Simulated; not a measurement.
**Data sheet: InAs (DFT)**

InAs:
```xyz
2
Lattice="0.0000 3.0435 3.0435 3.0435 0.0000 3.0435 3.0435 3.0435 0.0000" Properties=species:S:1:pos:R:3 pbc="T T T"
As     4.5652     4.5652     4.5652
In     0.0000     0.0000     0.0000
```

Space group F-43m (No. 216), zinc blende; conventional cell a = 6.087 Å, b = 6.087 Å, c = 6.087 Å, α = 90.00°, β = 90.00°, γ = 90.00°.

Method: DFT-PBEsol with PAW potentials. Geometry: relaxed at this level of theory. Other levels are named where they apply.

### Cell and energy

```json
{
 "volume_per_atom": "28.19 Å³",
 "density": "5.59 g/cm³",
 "Formation energy from the elements (no fitted shifts)": "-198 meV/atom"
}
```

### Electronic structure

```json
{
  "electronic_character": "no gap, with almost no states at the Fermi level (zero-gap or semimetallic)",
  "Density of states at the Fermi level": "0.00 states/eV per atom (mean over ±0.08 eV)",
  "HSE06 gap on the PBEsol cell": "0.42 eV (a hybrid on a coarse mesh can open a false gap in a semimetal)",
  "Gap with spin–orbit coupling": "none (metallic)"
}
```

### Mechanics

```json
{
  "Bulk modulus (Birch–Murnaghan fit)": "55.6 GPa",
  "Pressure derivative B′": "4.7",
  "Elastic constants (relaxed ions, GPa)": "C11 = 78.7, C12 = 44.1, C44 = 35.6",
  "mechanical_stability": "stable (all eigenvalues of C positive)",
  "hill_bulk_and_shear_moduli": "55.6 and 26.6 GPa",
  "Young's modulus": "68.9 GPa",
  "Poisson's ratio": "0.29",
  "debye_temperature_from_the_elastic_constants": "238 K"
}
```

Measured values beside these (the calculation is for a static lattice, so differences also hold thermal and zero-point effects unless the basis says static lattice):

| quantity | measured | PBEsol | basis and source |
|---|---|---|---|
| gap (eV) | 0.44 | 0.00 (0.00 with spin–orbit coupling) | E0, Γ; static lattice; as given in arXiv:2302.06325 |
| a (Å) | 6.047 | 6.087 | static lattice; 0 K; static lattice: zero-point anharmonic expansion removed; as given in Daniel Mejia-Rodriguez, S. B. Trickey, Physical review. B. (2018), arXiv:1807.09216 |
| B₀ (GPa) | 58.6 | 55.6 | static lattice; 0 K; 0 K value with the zero-point phonon effect removed; as given in Daniel Mejia-Rodriguez, S. B. Trickey, Physical review. B. (2018), arXiv:1807.09216 |
| G_Hill (GPa) | 29.5 | 26.6 | temperature not stated; as given in Cormac Toher, Corey Oses, Jose J. Plata et al., Physical Review Materials (2017), arXiv:1611.05714 |
| C11 (GPa) | 83.3 | 78.7 | temperature not stated; as given in arXiv:1811.08464 |
| C12 (GPa) | 45.0 | 44.1 | temperature not stated; as given in M. Råsander, M. A. Moram, The Journal of Chemical Physics (2015), arXiv:1505.02379 |
| C44 (GPa) | 39.6 | 35.6 | temperature not stated; as given in arXiv:1811.08464 |
| ΔH_f (eV/atom) | -0.31 | -0.20 | room temperature; 298 K; as given in Yubo Zhang, Daniil A. Kitchaev, Julia Yang et al., npj Computational Materials (2018), doi:10.1038/s41524-018-0065-z |

Symmetry was held in the PBEsol relaxation. As this level gives no gap, shear constants depend on the k-mesh and smearing (Fermi–Dirac, 0.1 eV here). The references are the lowest solids computed at this level, not always the standard phases. Scalar-relativistic: spin–orbit coupling is off unless named, which matters more the heavier the elements.

Potentials: the later of the program's two PAW sets.
